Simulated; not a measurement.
Bi2Te3 in space group R-3m (No. 166; Bi on 6c, Te on 6c, Te on 3a), PBE+D3(BJ) (plane waves, PAW), all energies at zero smearing, with the estimated change up to a 700 eV cutoff added, with one set of potentials and settings (totals compare only within such a set). Cell of 5 atoms (2 Bi, 3 Te): -45742.010 eV.

```
element              reference phase  E (eV/atom)
-------  ---------------------------  -----------
Bi         R-3m, 2 atoms in the cell  -12399.6828
Te       P3_221, 3 atoms in the cell   -6980.4930
```

Formation energy per atom, worked out: (-45742.010 − 2×(-12399.6828) − 3×(-6980.4930))/5 = -0.233 eV/atom (-22 kJ per mol of atoms), at 0 K, without zero-point energy or fitted corrections.

Measured, for comparison: ΔH_f (eV/atom) -0.16 [room temperature; 298 K; as given in Amanda Wang, Ryan Kingsbury, Matthew McDermott et al., Scientific Reports (2021), doi:10.1038/s41598-021-94550-5] against -0.23. The calculation is for a static lattice.

The cell was relaxed with PBE+D3(BJ) under the symmetry of its start. The references are the lowest solids computed at this level, not always the standard phases. Scalar-relativistic: spin–orbit coupling is off unless named, which matters more the heavier the elements.

Potentials: the earlier of the program's two PAW sets.
